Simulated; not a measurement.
# BH₄ (doublet): from Hartree-Fock to the top rungs at distance B1–H4 along a hydrogen transfer = 1.268 Å, cc-pVDZ, part 2 of 2

Gaussian basis; cc-pVDZ, core rule «outside noble gas», up to 1 orbitals frozen.

## Step 10: CCSDTQ on UHF

File in.yaml:

```yaml
crystal:
  periodic: [false, false, false]
  atoms:
    - {symbol: B, position_ang: [-0.172318, 0.000000, 0.000000]}
    - {symbol: H, position_ang: [-0.769052, 1.033571, 0.000000]}
    - {symbol: H, position_ang: [-0.769052, -1.033571, 0.000000]}
    - {symbol: H, position_ang: [1.095682, 0.000000, 0.000000]}
    - {symbol: H, position_ang: [2.290682, 0.000000, 0.000000]}
basis:
  gaussian: {orbitals: cc-pVDZ}
magnetization: {spin_polarized: true, initial_magnetization: 1}
correlation: {method: ccsdtq, electrons: outside_noble_gas}
```

Launch:

```sh
> dft run in.yaml --threads 2 --pin off --events-out ev --progress --plain --max-ram 16896MiB --backend cuda --devices 0, --max-vram 18GiB
```

Output:

```text
Functional definition: HF
  name "HF"
  cite "Fock, Z. Phys. 61, 126 (1930) doi:10.1007/BF01340294"
  parent pbe
  exchange = exact_x
  correlation = 0
605 factors; integrals over basis functions are off by at most 1.9e-7 eV
mean field evaluation 1: about -729.9827 eV, gradient 8.5e0 eV
mean field evaluation 2: about -729.9825 eV, gradient 8.5e0 eV
mean field evaluation 4: about -731.0250 eV, gradient 1.1e0 eV
mean field evaluation 8: about -731.0578 eV, gradient 4.7e-2 eV
mean field evaluation 16: about -731.0519 eV, gradient 4.8e-1 eV
mean field evaluation 32: about -727.6928 eV, gradient 5.6e-1 eV
mean field -731.05787225 eV, -26.8658812765 hartree, gradient 2.6e-6 eV, S^2 0.761559; 3 other end points of the search recorded, 0 dependent functions left out
determinant -731.05787225 eV, -26.8658812765 hartree, with singles and doubles -734.45808649 eV, -26.9908368449 hartree
determinant -727.70788135 eV, -26.7427713817 hartree, with singles and doubles -731.81887890 eV, -26.8938477550 hartree
determinant -727.67679070 eV, -26.7416288211 hartree, with singles and doubles -731.83783856 eV, -26.8945445097 hartree
1 core orbitals not correlated: weight in the atoms' cores, before any rotation towards them, 1.000 or more for the frozen orbitals, at most 0.000 for the correlated occupied ones
reference -731.05787225 eV, -26.8658812765 hartree; 4, 3 occupied and 29, 30 virtual orbitals, 605 factors
second order -2.66687667 eV of doubles, -0.00000000 eV of singles
cycle   1  -3.19239969 eV  change   -5.3e-1 eV  update   5.1e-2
cycle   2  -3.43999486 eV  change   -2.5e-1 eV  update   2.1e-2
cycle   3  -3.44866691 eV  change   -8.7e-3 eV  update   6.3e-3
cycle   4  -3.45424994 eV  change   -5.6e-3 eV  update   3.1e-3
cycle   5  -3.45440528 eV  change   -1.6e-4 eV  update   1.4e-3
cycle   6  -3.45403211 eV  change    3.7e-4 eV  update   4.4e-4
cycle   7  -3.45426327 eV  change   -2.3e-4 eV  update   1.8e-4
cycle   8  -3.45431403 eV  change   -5.1e-5 eV  update   6.6e-5
cycle   9  -3.45428906 eV  change    2.5e-5 eV  update   3.2e-5
cycle  10  -3.45428516 eV  change    3.9e-6 eV  update   1.3e-5
cycle  11  -3.45428640 eV  change   -1.2e-6 eV  update   6.2e-6
cycle  12  -3.45428870 eV  change   -2.3e-6 eV  update   2.7e-6
cycle  13  -3.45428945 eV  change   -7.5e-7 eV  update   1.1e-6
cycle  14  -3.45428878 eV  change    6.6e-7 eV  update   4.7e-7
cycle  15  -3.45428850 eV  change    2.8e-7 eV  update   2.3e-7
Total energy: -734.51216076 eV, -26.9928240376 hartree
```

Wall time 12 s (1 × H100 (card shared with other runs) with 2 threads of AMD EPYC 7R13, shared host); peak host memory 0.85 GiB.

From the report: ⟨S²⟩ of the determinant 0.762 (pure doublet: 0.75); correlation -3.4543 eV; T1 0.011; largest double amplitude 0.04.

## Step 11: CASSCF and MRCISD+Q, 3 electrons in 3 orbitals

in.yaml, as its differences from that of step 10:

```diff
@@ -10,3 +10,3 @@
   gaussian: {orbitals: cc-pVDZ}
-magnetization: {spin_polarized: true, initial_magnetization: 1}
-correlation: {method: ccsdtq, electrons: outside_noble_gas}
+magnetization: {spin_polarized: false, initial_magnetization: 1}
+correlation: {method: fic_mrcisd_q, electrons: outside_noble_gas, active_space: {window: {electrons: 3, orbitals: 3}}}
```

Launch:

```sh
> dft run in.yaml --threads 1 --pin off --events-out ev --progress --plain --max-ram 2816MiB --backend cpu
```

Output:

```text
Functional definition: HF
  name "HF"
  cite "Fock, Z. Phys. 61, 126 (1930) doi:10.1007/BF01340294"
  parent pbe
  exchange = exact_x
  correlation = 0
305 factors; integrals over basis functions are off by at most 1.2e-3 eV
mean field evaluation 1: about -729.9579 eV, gradient 1.0e1 eV
mean field evaluation 2: about -729.9577 eV, gradient 1.0e1 eV
mean field evaluation 4: about -730.9314 eV, gradient 1.2e0 eV
mean field evaluation 8: about -730.9653 eV, gradient 1.0e-4 eV
mean field -730.96530392 eV, -26.8624794530 hartree, gradient 1.5e-6 eV, S^2 0.750000; 0 other end points of the search recorded, 0 dependent functions left out
reference -730.96530392 eV, -26.8624794530 hartree; 5, 4 occupied and 29, 30 virtual orbitals, 305 factors
state -731.42237254 eV, -26.8792764150 hartree
contracted CI cycle   1: correlation 0.00000000 eV, 0.0000000000 hartree, residual 1.37e1 eV
contracted CI cycle   2: correlation -2.85256213 eV, -0.1048297248 hartree, residual 2.24e0 eV
contracted CI cycle   3: correlation -2.92970064 eV, -0.1076645125 hartree, residual 5.20e-1 eV
contracted CI cycle   4: correlation -2.93411161 eV, -0.1078266129 hartree, residual 1.33e-1 eV
contracted CI cycle   5: correlation -2.93439621 eV, -0.1078370717 hartree, residual 4.41e-2 eV
contracted CI cycle   6: correlation -2.93443001 eV, -0.1078383140 hartree, residual 1.57e-2 eV
contracted CI cycle   7: correlation -2.93443477 eV, -0.1078384886 hartree, residual 5.37e-3 eV
contracted CI cycle   8: correlation -2.93443534 eV, -0.1078385097 hartree, residual 1.93e-3 eV
contracted CI cycle   9: correlation -2.93443541 eV, -0.1078385123 hartree, residual 6.69e-4 eV
state -731.42237254 eV, -26.8792764150 hartree; corrected -734.51638905 eV, -26.9929794244 hartree
state -731.32342932 eV, -26.8756403186 hartree
contracted CI cycle   1: correlation 0.00000000 eV, 0.0000000000 hartree, residual 1.38e1 eV
contracted CI cycle   2: correlation -2.91841207 eV, -0.1072496655 hartree, residual 2.34e0 eV
contracted CI cycle   3: correlation -3.01382990 eV, -0.1107562059 hartree, residual 6.67e-1 eV
contracted CI cycle   4: correlation -3.02228732 eV, -0.1110670105 hartree, residual 2.00e-1 eV
contracted CI cycle   5: correlation -3.02314554 eV, -0.1110985494 hartree, residual 7.44e-2 eV
contracted CI cycle   6: correlation -3.02326833 eV, -0.1111030617 hartree, residual 2.89e-2 eV
contracted CI cycle   7: correlation -3.02328392 eV, -0.1111036349 hartree, residual 8.87e-3 eV
contracted CI cycle   8: correlation -3.02328533 eV, -0.1111036867 hartree, residual 2.57e-3 eV
contracted CI cycle   9: correlation -3.02328545 eV, -0.1111036910 hartree, residual 8.20e-4 eV
state -731.32342932 eV, -26.8756403186 hartree; corrected -734.52667173 eV, -26.9933573060 hartree
state -731.32342932 eV, -26.8756403186 hartree; corrected -734.52667173 eV, -26.9933573060 hartree
the orbitals are reached from a further start. From the first start the search ends at -731.42237192 eV, -26.8792763920 hartree
WARN: the results are in doubt because another end's mean lies 0.099 eV lower, and its corrected mean 0.010 eV higher
Total energy: -734.52667173 eV, -26.9933573060 hartree
In doubt: another end's mean lies 0.099 eV lower, and its corrected mean 0.010 eV higher
```

Wall time 0.66 s (1 thread of AMD EPYC 7R13, shared host).

From the report: 9 determinants; active occupations 1.98, 1.00, 0.02. The program marks this result as in doubt; its last lines say why.

## Step 12: CASSCF and NEVPT2, 3 electrons in 3 orbitals

in.yaml, as its differences from that of step 11:

```diff
@@ -11,2 +11,2 @@
 magnetization: {spin_polarized: false, initial_magnetization: 1}
-correlation: {method: fic_mrcisd_q, electrons: outside_noble_gas, active_space: {window: {electrons: 3, orbitals: 3}}}
+correlation: {method: sc_nevpt2, electrons: outside_noble_gas, active_space: {window: {electrons: 3, orbitals: 3}}}
```

Same command.

Output:

```text
Functional definition: HF
  name "HF"
  cite "Fock, Z. Phys. 61, 126 (1930) doi:10.1007/BF01340294"
  parent pbe
  exchange = exact_x
  correlation = 0
305 factors; integrals over basis functions are off by at most 1.2e-3 eV
mean field evaluation 1: about -729.9579 eV, gradient 1.0e1 eV
mean field evaluation 2: about -729.9577 eV, gradient 1.0e1 eV
mean field evaluation 4: about -730.9314 eV, gradient 1.2e0 eV
mean field evaluation 8: about -730.9653 eV, gradient 1.0e-4 eV
mean field -730.96530392 eV, -26.8624794530 hartree, gradient 1.5e-6 eV, S^2 0.750000; 0 other end points of the search recorded, 0 dependent functions left out
reference -730.96530392 eV, -26.8624794530 hartree; 5, 4 occupied and 29, 30 virtual orbitals, 305 factors
state -731.42237254 eV, -26.8792764150 hartree
state -731.42237254 eV, -26.8792764150 hartree; corrected -733.74851099 eV, -26.9647604261 hartree
state -731.32342932 eV, -26.8756403186 hartree
state -731.32342932 eV, -26.8756403186 hartree; corrected -733.69765535 eV, -26.9628915160 hartree
state -731.42237254 eV, -26.8792764150 hartree; corrected -733.74851099 eV, -26.9647604261 hartree
Total energy: -733.74851099 eV, -26.9647604261 hartree
```

Run time: 0.37 s. Hardware: 1 thread of AMD EPYC 7R13, shared host.

From the report: 9 determinants; active occupations 1.98, 1.00, 0.02.

## Step 13: CASSCF and MRCISD+Q, 7 electrons in 8 orbitals

in.yaml, as its differences from that of step 12:

```diff
@@ -11,2 +11,2 @@
 magnetization: {spin_polarized: false, initial_magnetization: 1}
-correlation: {method: sc_nevpt2, electrons: outside_noble_gas, active_space: {window: {electrons: 3, orbitals: 3}}}
+correlation: {method: fic_mrcisd_q, electrons: outside_noble_gas, active_space: {window: {electrons: 7, orbitals: 8}, shells: [{species: B, l: s, shell: 2}, {species: B, l: p, shell: 2}, {species: H, l: s, shell: 1}]}}
```

Launched as before.

Output:

```text
Functional definition: HF
  name "HF"
  cite "Fock, Z. Phys. 61, 126 (1930) doi:10.1007/BF01340294"
  parent pbe
  exchange = exact_x
  correlation = 0
605 factors; integrals over basis functions are off by at most 1.9e-7 eV
mean field evaluation 1: about -729.9579 eV, gradient 1.0e1 eV
mean field evaluation 2: about -729.9577 eV, gradient 1.0e1 eV
mean field evaluation 4: about -730.9314 eV, gradient 1.2e0 eV
mean field evaluation 8: about -730.9653 eV, gradient 1.0e-4 eV
mean field -730.96530663 eV, -26.8624795527 hartree, gradient 1.5e-6 eV, S^2 0.750000; 0 other end points of the search recorded, 0 dependent functions left out
reference -730.96530663 eV, -26.8624795527 hartree; 5, 4 occupied and 29, 30 virtual orbitals, 605 factors
state -732.40010515 eV, -26.9152074257 hartree
contracted CI cycle   1: correlation 0.00000000 eV, 0.0000000000 hartree, residual 1.16e1 eV
contracted CI cycle   2: correlation -1.92971627 eV, -0.0709157650 hartree, residual 2.61e0 eV
contracted CI cycle   3: correlation -2.02563040 eV, -0.0744405442 hartree, residual 5.78e-1 eV
contracted CI cycle   4: correlation -2.03019517 eV, -0.0746082964 hartree, residual 1.42e-1 eV
contracted CI cycle   5: correlation -2.03045451 eV, -0.0746178269 hartree, residual 3.34e-2 eV
contracted CI cycle   6: correlation -2.03046937 eV, -0.0746183731 hartree, residual 8.14e-3 eV
contracted CI cycle   7: correlation -2.03047026 eV, -0.0746184059 hartree, residual 2.04e-3 eV
contracted CI cycle   8: correlation -2.03047032 eV, -0.0746184081 hartree, residual 5.27e-4 eV
state -732.40010515 eV, -26.9152074257 hartree; corrected -734.50439871 eV, -26.9925387878 hartree
Total energy: -734.50439871 eV, -26.9925387878 hartree
Checks for a lower state left out: starts, orbital_swaps
```

Run time: 3.1 s. Hardware: 1 thread of AMD EPYC 7R13, shared host; peak memory 0.26 GiB.

From the report: 990 determinants; active occupations 1.98, 1.98, 1.98, 1.00, 0.02, 0.02, 0.02, 0.01.

## Step 14: CASSCF and NEVPT4(SD), 7 electrons in 8 orbitals

in.yaml, as its differences from that of step 13:

```diff
@@ -11,2 +11,2 @@
 magnetization: {spin_polarized: false, initial_magnetization: 1}
-correlation: {method: fic_mrcisd_q, electrons: outside_noble_gas, active_space: {window: {electrons: 7, orbitals: 8}, shells: [{species: B, l: s, shell: 2}, {species: B, l: p, shell: 2}, {species: H, l: s, shell: 1}]}}
+correlation: {method: fic_nevpt4_sd, electrons: outside_noble_gas, active_space: {window: {electrons: 7, orbitals: 8}, shells: [{species: B, l: s, shell: 2}, {species: B, l: p, shell: 2}, {species: H, l: s, shell: 1}]}}
```

The command is unchanged.

Output:

```text
Functional definition: HF
  name "HF"
  cite "Fock, Z. Phys. 61, 126 (1930) doi:10.1007/BF01340294"
  parent pbe
  exchange = exact_x
  correlation = 0
605 factors; integrals over basis functions are off by at most 1.9e-7 eV
mean field evaluation 1: about -729.9579 eV, gradient 1.0e1 eV
mean field evaluation 2: about -729.9577 eV, gradient 1.0e1 eV
mean field evaluation 4: about -730.9314 eV, gradient 1.2e0 eV
mean field evaluation 8: about -730.9653 eV, gradient 1.0e-4 eV
mean field -730.96530663 eV, -26.8624795527 hartree, gradient 1.5e-6 eV, S^2 0.750000; 0 other end points of the search recorded, 0 dependent functions left out
reference -730.96530663 eV, -26.8624795527 hartree; 5, 4 occupied and 29, 30 virtual orbitals, 605 factors
state -732.40010515 eV, -26.9152074257 hartree
state -732.40010515 eV, -26.9152074257 hartree; corrected -734.41819874 eV, -26.9893709970 hartree
Total energy: -734.41819874 eV, -26.9893709970 hartree
Checks for a lower state left out: starts, orbital_swaps
```

It took 2.5 s on 1 thread of AMD EPYC 7R13, shared host; peak memory 0.26 GiB.

From the report: 990 determinants; active occupations 1.98, 1.98, 1.98, 1.00, 0.02, 0.02, 0.02, 0.01.

## Step 15: CASSCF and NEVPT2, 7 electrons in 8 orbitals

in.yaml, as its differences from that of step 14:

```diff
@@ -11,2 +11,2 @@
 magnetization: {spin_polarized: false, initial_magnetization: 1}
-correlation: {method: fic_nevpt4_sd, electrons: outside_noble_gas, active_space: {window: {electrons: 7, orbitals: 8}, shells: [{species: B, l: s, shell: 2}, {species: B, l: p, shell: 2}, {species: H, l: s, shell: 1}]}}
+correlation: {method: sc_nevpt2, electrons: outside_noble_gas, active_space: {window: {electrons: 7, orbitals: 8}, shells: [{species: B, l: s, shell: 2}, {species: B, l: p, shell: 2}, {species: H, l: s, shell: 1}]}}
```

Same command.

Output:

```text
Functional definition: HF
  name "HF"
  cite "Fock, Z. Phys. 61, 126 (1930) doi:10.1007/BF01340294"
  parent pbe
  exchange = exact_x
  correlation = 0
605 factors; integrals over basis functions are off by at most 1.9e-7 eV
mean field evaluation 1: about -729.9579 eV, gradient 1.0e1 eV
mean field evaluation 2: about -729.9577 eV, gradient 1.0e1 eV
mean field evaluation 4: about -730.9314 eV, gradient 1.2e0 eV
mean field evaluation 8: about -730.9653 eV, gradient 1.0e-4 eV
mean field -730.96530663 eV, -26.8624795527 hartree, gradient 1.5e-6 eV, S^2 0.750000; 0 other end points of the search recorded, 0 dependent functions left out
reference -730.96530663 eV, -26.8624795527 hartree; 5, 4 occupied and 29, 30 virtual orbitals, 605 factors
state -732.40010515 eV, -26.9152074257 hartree
state -732.40010515 eV, -26.9152074257 hartree; corrected -733.89823239 eV, -26.9702625862 hartree
Total energy: -733.89823239 eV, -26.9702625862 hartree
Checks for a lower state left out: starts, orbital_swaps
```

Run time: 2 s. Hardware: 1 thread of AMD EPYC 7R13, shared host.

From the report: 990 determinants; active occupations 1.98, 1.98, 1.98, 1.00, 0.02, 0.02, 0.02, 0.01.

## Step 16: Full CI

in.yaml, as its differences from that of step 15:

```diff
@@ -11,2 +11,2 @@
 magnetization: {spin_polarized: false, initial_magnetization: 1}
-correlation: {method: sc_nevpt2, electrons: outside_noble_gas, active_space: {window: {electrons: 7, orbitals: 8}, shells: [{species: B, l: s, shell: 2}, {species: B, l: p, shell: 2}, {species: H, l: s, shell: 1}]}}
+correlation: {method: fci, electrons: outside_noble_gas}
```

Launch:

```sh
> dft run in.yaml --threads 2 --pin off --events-out ev --progress --plain --max-ram 16896MiB --backend cuda --devices 0, --max-vram 18GiB
```

Output:

```text
Functional definition: HF
  name "HF"
  cite "Fock, Z. Phys. 61, 126 (1930) doi:10.1007/BF01340294"
  parent pbe
  exchange = exact_x
  correlation = 0
605 factors; integrals over basis functions are off by at most 1.9e-7 eV
mean field evaluation 1: about -729.9579 eV, gradient 1.0e1 eV
mean field evaluation 2: about -729.9577 eV, gradient 1.0e1 eV
mean field evaluation 4: about -730.9315 eV, gradient 1.2e0 eV
mean field evaluation 8: about -730.9653 eV, gradient 1.0e-4 eV
mean field -730.96530663 eV, -26.8624795527 hartree, gradient 1.5e-6 eV, S^2 0.750000; 0 other end points of the search recorded, 0 dependent functions left out
mean field evaluation 16: about -731.0250 eV, gradient 1.1e0 eV
1 core orbitals not correlated: weight in the atoms' cores, before any rotation towards them, 1.000 or more for the frozen orbitals, at most 0.000 for the correlated occupied ones
reference -730.96530663 eV, -26.8624795527 hartree; 4, 3 occupied and 29, 30 virtual orbitals, 605 factors
state -734.51217632 eV, -26.9928246096 hartree
Total energy: -734.51217632 eV, -26.9928246096 hartree
```

Wall time 8 s (1 × H100 (card shared with other runs) with 2 threads of AMD EPYC 7R13, shared host); peak host memory 0.88 GiB.

From the report: 55,991,320 determinants, symmetry A1.

## Step 17: How many determinants matter

Natural occupations of the FCI state about the gap (report; correlated orbitals 1 to 10): 1.962, 1.957, 1.954, 0.996, 0.022, 0.019, 0.018, 0.016, 0.009, 0.009. The count of effectively unpaired electrons, Σ n²(2 − n)², is 1.03; a single determinant of this spin has 1.

## Step 18: The ladder

The yardstick is full CI for this spin, exact in this basis with these frozen cores. Rows without a time come out of other runs: HF, MP2 and CCSD of CCSD(T), CCSDT of CCSDT(Q), CASSCF and MRCISD of the multireference runs.

Differences are taken before rounding.

| method | energy from the lowest RHF (meV) | from FCI (meV) | time |
| --- | --- | --- | --- |
| RHF | 0.0 | +3546.9 |  |
| UHF | -92.6 | +3454.3 |  |
| RMP2 | -2750.9 | +796.0 |  |
| UMP2 | -2759.4 | +787.4 |  |
| CISD | -3356.4 | +190.5 | 0.67 s |
| RCCSD | -3479.5 | +67.4 |  |
| UCCSD | -3481.1 | +65.8 |  |
| RCCSD(T) | -3532.5 | +14.4 | 0.83 s |
| UCCSD(T) | -3532.6 | +14.3 | 0.92 s |
| BCCD(T) | -3532.6 | +14.3 | 1.2 s |
| RCCSDT | -3545.2 | +1.7 |  |
| UCCSDT | -3545.3 | +1.6 |  |
| RCCSDT(Q) | -3546.5 | +0.3 | 4.7 s |
| UCCSDT(Q) | -3546.6 | +0.3 | 4.2 s |
| RCCSDTQ | -3546.8 | 0.0 | 8 s (GPU) |
| UCCSDTQ | -3546.9 | 0.0 | 12 s (GPU) |
| CASSCF pair | -457.1 | +3089.8 |  |
| NEVPT2 pair | -2783.2 | +763.7 | 0.37 s |
| CASSCF valence | -1434.8 | +2112.1 |  |
| NEVPT2 valence | -2932.9 | +613.9 | 2 s |
| NEVPT4(SD) valence | -3452.9 | +94.0 | 2.5 s |
| MRCISD valence | -3465.3 | +81.6 |  |
| MRCISD+Q valence | -3539.1 | +7.8 | 3.1 s |
| FCI | -3546.9 | 0 | 8 s (GPU) |

Some runs used a GPU and others CPU threads alone; cost is compared among the CPU runs only.

Among the levels timed on like hardware, those that no quicker one beats, quickest first: NEVPT2 pair (0.37 s, +763.7 meV); CISD (0.67 s, +190.5 meV); RCCSD(T) (0.83 s, +14.4 meV); UCCSD(T) (0.92 s, +14.3 meV); BCCD(T) (1.2 s, +14.3 meV); MRCISD+Q valence (3.1 s, +7.8 meV); UCCSDT(Q) (4.2 s, +0.3 meV).

Not comparable, so not listed: CASSCF and MRCISD+Q, 3 electrons in 3 orbitals (they don't share determinant, frozen orbitals or solution with the rows shown, or repeat one).

## Step 19: Outcome

What follows sums up all 2 parts.

| quantity | value |
| --- | --- |
| FCI below the RHF energy | -3.5469 eV |
| RMP2 from FCI | +796.0 meV |
| UMP2 from FCI | +787.4 meV |
| RCCSD from FCI | +67.4 meV |
| RCCSD(T) from FCI | +14.4 meV |
| UCCSD(T) from FCI | +14.3 meV |
| RCCSDT(Q) from FCI | +0.3 meV |
| UCCSDT(Q) from FCI | +0.3 meV |
| NEVPT2 pair from FCI | +763.7 meV |
| NEVPT2 valence from FCI | +613.9 meV |
| NEVPT4(SD) valence from FCI | +94.0 meV |
| levels within 1 kcal/mol (43 meV) | RCCSD(T), UCCSD(T), BCCD(T), RCCSDT, UCCSDT, RCCSDT(Q), UCCSDT(Q), RCCSDTQ, UCCSDTQ, MRCISD+Q valence |
| T1 diagnostic | 0.021 |
| effectively unpaired electrons | 1.03 |

**Reading.** RCCSD(T) misses by +14.4 meV, 0.4 % of the correlation energy. One determinant dominates. Of the multireference levels listed MRCISD+Q valence comes nearest in total energy (+7.8 meV), which doesn't show that its space is the better one. These misses are within one basis, not against nature; the frozen cores of restricted and unrestricted runs differ, which can shift their rows.

UCCSDT(Q) reaches 0.3 meV from the reference in 4.2 s; the quickest level in the cost chart, NEVPT2 pair, takes 0.37 s and misses by 763.7 meV.
